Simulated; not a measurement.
# Excited configurations of Mg²⁺

How tightly is the outer electron of Mg²⁺ held in higher orbitals? Ground state, ion and excited configurations are run in turn.

The numbers are computed with a radial shooting solver on a logarithmic mesh, Libxc functionals (scalar-relativistic Kohn-Sham, r2SCAN, spin-polarised, spherical densities, finite nucleus; open shells are filled with parallel spins first), except any that are marked as measured or tabulated.

2 further runs of the same task are left out: 2 that didn't finish.

### Step 1. What is computed

* element: magnesium (Z = 12)
* charge: +2
* electrons: 10
* configuration: [Ne]
* nuclear rms radius: 3.057 fm

Outer shells as boxes (Hund's rule):

Mg²⁺
```
[He] core
2s [↑↓]
2p [↑↓][↑↓][↑↓]
```

### Step 2. Ground configuration: [Ne]

The run's settings:

```text
Z 12
configuration [Ne]
relativity scalar-relativistic
functional r2scan,r2scan
spin polarised
nucleus finite rms 3.057 fm
c 137.035999084
```

### Step 3. The ion: [He] 2s2 2p5

Input: that of step 2 with these lines changed.

```diff
@@ -1,3 +1,3 @@
 Z 12
-configuration [Ne]
+configuration [He] 2s2 2p5
 relativity scalar-relativistic
```

### Step 4. Outer electron in 3s: [He] 2s2 2p5 3s1

Input: that of step 3 with these lines changed.

```diff
@@ -1,3 +1,3 @@
 Z 12
-configuration [He] 2s2 2p5
+configuration [He] 2s2 2p5 3s1
 relativity scalar-relativistic
```

### Step 5. Outer electron in 4p: [He] 2s2 2p5 4p1

Input: that of step 4 with these lines changed.

```diff
@@ -1,3 +1,3 @@
 Z 12
-configuration [He] 2s2 2p5 3s1
+configuration [He] 2s2 2p5 4p1
 relativity scalar-relativistic
```

### Step 6. Outer electron in 4d: [He] 2s2 2p5 4d1

Input: that of step 5 with these lines changed.

```diff
@@ -1,3 +1,3 @@
 Z 12
-configuration [He] 2s2 2p5 4p1
+configuration [He] 2s2 2p5 4d1
 relativity scalar-relativistic
```

### Step 7. Outer electron in 5s: [He] 2s2 2p5 5s1

Input: that of step 6 with these lines changed.

```diff
@@ -1,3 +1,3 @@
 Z 12
-configuration [He] 2s2 2p5 4d1
+configuration [He] 2s2 2p5 5s1
 relativity scalar-relativistic
```

### Step 8. Outer electron in 5p: [He] 2s2 2p5 5p1

Input: that of step 7 with these lines changed.

```diff
@@ -1,3 +1,3 @@
 Z 12
-configuration [He] 2s2 2p5 5s1
+configuration [He] 2s2 2p5 5p1
 relativity scalar-relativistic
```

### Step 9. Outer electron in 5d: [He] 2s2 2p5 5d1

Input: that of step 8 with these lines changed.

```diff
@@ -1,3 +1,3 @@
 Z 12
-configuration [He] 2s2 2p5 5p1
+configuration [He] 2s2 2p5 5d1
 relativity scalar-relativistic
```

### Step 10. Outer electron in 6s: [He] 2s2 2p5 6s1

Input: that of step 9 with these lines changed.

```diff
@@ -1,3 +1,3 @@
 Z 12
-configuration [He] 2s2 2p5 5d1
+configuration [He] 2s2 2p5 6s1
 relativity scalar-relativistic
```

### Step 11. Outer electron in 6p: [He] 2s2 2p5 6p1

Input: that of step 10 with these lines changed.

```diff
@@ -1,3 +1,3 @@
 Z 12
-configuration [He] 2s2 2p5 6s1
+configuration [He] 2s2 2p5 6p1
 relativity scalar-relativistic
```

### Step 12. Outer electron in 6d: [He] 2s2 2p5 6d1

Input: that of step 11 with these lines changed.

```diff
@@ -1,3 +1,3 @@
 Z 12
-configuration [He] 2s2 2p5 6p1
+configuration [He] 2s2 2p5 6d1
 relativity scalar-relativistic
```

### Step 13. Outer electron in 7d: [He] 2s2 2p5 7d1

Input: that of step 12 with these lines changed.

```diff
@@ -1,3 +1,3 @@
 Z 12
-configuration [He] 2s2 2p5 6d1
+configuration [He] 2s2 2p5 7d1
 relativity scalar-relativistic
```

Before running it: what results should come out? Wanted: for each run, outer orbital; excitation; binding; n*; quantum defect; <r>.

**Answer**, as computed:

| outer orbital | excitation (eV) | binding (eV) | n* | quantum defect | <r> (bohr) |
| --- | --- | --- | --- | --- | --- |
| 3s | 54.208 | 27.313 | 2.117 | 0.883 | 2.292 |
| 4p | 70.907 | 10.614 | 3.397 | 0.603 | 5.512 |
| 4d | 73.540 | 7.981 | 3.917 | 0.083 | 6.640 |
| 5s | 74.203 | 7.318 | 4.091 | 0.909 | 8.456 |
| 5p | 75.127 | 6.394 | 4.376 | 0.624 | 9.391 |
| 5d | 76.367 | 5.154 | 4.874 | 0.126 | 10.96 |
| 6s | 76.763 | 4.758 | 5.073 | 0.927 | 13.01 |
| 6p | 77.247 | 4.274 | 5.352 | 0.648 | 14.26 |
| 6d | 77.928 | 3.593 | 5.838 | 0.162 | 16.27 |
| 7d | 78.876 | 2.645 | 6.804 | 0.196 | 22.56 |

In words: Binding is E(ion) − E, and n* = 3/√(2·binding) in atomic units. The Δ-SCF energy to the ion that was run is 81.521 eV (NIST's first ionisation energy, to the ion's ground state: 80.144 eV, measured). Mean quantum defects: s 0.91, p 0.62, d 0.14. They fall with l, since high-l orbitals stay out of the core. Self-interaction in the functional shifts them, so they are the method's values and not measured ones. Open shells are spherical and high-spin; term and fine-structure splittings are not resolved.

**Sources of the measured values.**

NIST reports: ionisation energy of Mg²⁺ 80.1436 eV.

Run times: 12 timed runs behind this took 0.13 to 0.3 s of wall time each (median 0.23 s), on one thread (processor not recorded).
